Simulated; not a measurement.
WC in space group P-6m2 (No. 187; W on 1a, C on 1f), LDA (plane waves, PAW), all energies at zero smearing, with the estimated change up to a 700 eV cutoff added, with one set of potentials and settings (totals compare only within such a set). Cell of 2 atoms (1 W, 1 C): -10373.346 eV.

```csv
element,reference phase,E (eV/atom)
W,"Im-3m, 1 atoms in the cell",-10129.8416
C,"Fd-3m, 2 atoms in the cell",-242.9976
```

Formation energy per atom, worked out: (-10373.346 − 1×(-10129.8416) − 1×(-242.9976))/2 = -0.253 eV/atom (-24 kJ per mol of atoms), at 0 K, without zero-point energy or fitted corrections.

Measured, for comparison: ΔH_f (eV/atom) -0.21 [room temperature; 298 K; as given in Amanda Wang, Ryan Kingsbury, Matthew McDermott et al., Scientific Reports (2021), doi:10.1038/s41598-021-94550-5] against -0.25. The calculation is for a static lattice.

The LDA relaxation kept the symmetry of its start; phonons on a q-mesh show no instability. No spin polarisation was allowed. The references are the lowest solids computed at this level, not always the standard phases. Scalar-relativistic: spin–orbit coupling is off unless named, which matters more the heavier the elements.

Potentials: the later of the program's two PAW sets.
